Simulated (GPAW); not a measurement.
# CS (SMILES [C-]#[S+]) at PBE/real-space grid (scalar-relativistic datasets)

Aim: the charge distribution of CS. Input form: an ASE script.

The results are computed with GPAW 26.7.0.

4 further runs of the same task are left out: 1 that didn't finish, 3 set aside as unsound or not needed. Runs told in other sessions of the task aren't counted.

### 1 The structure to begin with

CS: 2 atoms, total charge 0, spin state singlet. SMILES: `[C-]#[S+]`. Geometry: the measured bond length.

Bond lengths: C1–S2 1.535 Å.

### 2 Energy and one-electron properties at PBE/real-space grid (scalar-relativistic datasets)

Input file cs.xyz:

```xyz
2

C      0.000000     0.000000     0.000000
S      0.000000     0.000000     1.534941
```

Input file cs_sp.py:

```python
import numpy as np
from ase.io import read
from ase.units import Debye
from gpaw import GPAW

atoms = read("cs.xyz")
atoms.center(vacuum=4.5)

dft = GPAW(mode="fd", h=0.18, xc="PBE", maxiter=100, symmetry="off", txt="cs.txt")
atoms.calc = dft

energy = atoms.get_potential_energy()
print(f"Energy = {energy:.5f} eV")
forces = atoms.get_forces()
print("Forces (eV/Ang)")
for symbol, f in zip(atoms.symbols, forces):
    print(f'{symbol:2} {f[0]:9.4f} {f[1]:9.4f} {f[2]:9.4f}')
dipole = atoms.get_dipole_moment() / Debye
print(f"Dipole = {np.linalg.norm(dipole):.3f} D")
homo, lumo = dft.get_homo_lumo()
print(f"HOMO: {homo:.3f} eV")
print(f"LUMO = {lumo:.3f} eV")
print(f"Gap: {lumo - homo:.3f} eV")
```

Started as:

```bash
OMP_NUM_THREADS=1 python cs_sp.py
```

What values should one expect? Wanted: energy as printed; dipole moment; HOMO energy; LUMO energy; HOMO–LUMO gap; largest force on an atom.

Computed results:

Level: PBE/real-space grid (scalar-relativistic datasets).

```
                                              quantity        value
energy as printed (from the program's reference atoms)  -10.1774 eV
                                         dipole moment       2.08 D
                                           HOMO energy     -7.38 eV
                                           LUMO energy     -3.41 eV
                                         HOMO–LUMO gap      3.97 eV
                              largest force on an atom   0.541 eV/Å
```

What this shows: The largest force is 0.54 eV/Å: the shape isn't a stationary point for this species at this level. The measured dipole moment is 1.98 D (NIST CCCBDB); the computed value is 0.10 D (5 %) too high.

**Sources of the measured values.**

NIST CCCBDB quotes, for the gas: dipole moment 1.98 D.

Timing: the GPAW run behind this (2 atoms in its input) needed 8.6 s of wall time on one thread of Arm Neoverse V2. The host was shared with other jobs.
